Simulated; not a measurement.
In the unnamed program at the PBEsol level (PAW), Cr in the bcc (W type) structure (Im-3m) relaxes to a = 2.814 Å.

Electronic character: metallic (no gap). The magnetic state found is non-magnetic (starting moments vanished).

Measured, for comparison: a (Å) 2.877 [static lattice; 0 K; as given in H. Levämäki, M. P. J. Punkkinen, K. Kokko et al., Physical Review B (2014), arXiv:1402.3671] against 2.814. The calculation is for a static lattice.

Symmetry was held in the PBEsol relaxation. The workflow began spin-polarised and lost its moments. Textbook magnetic order: a spin-density-wave antiferromagnet.

Potentials: the later of the program's two PAW sets.
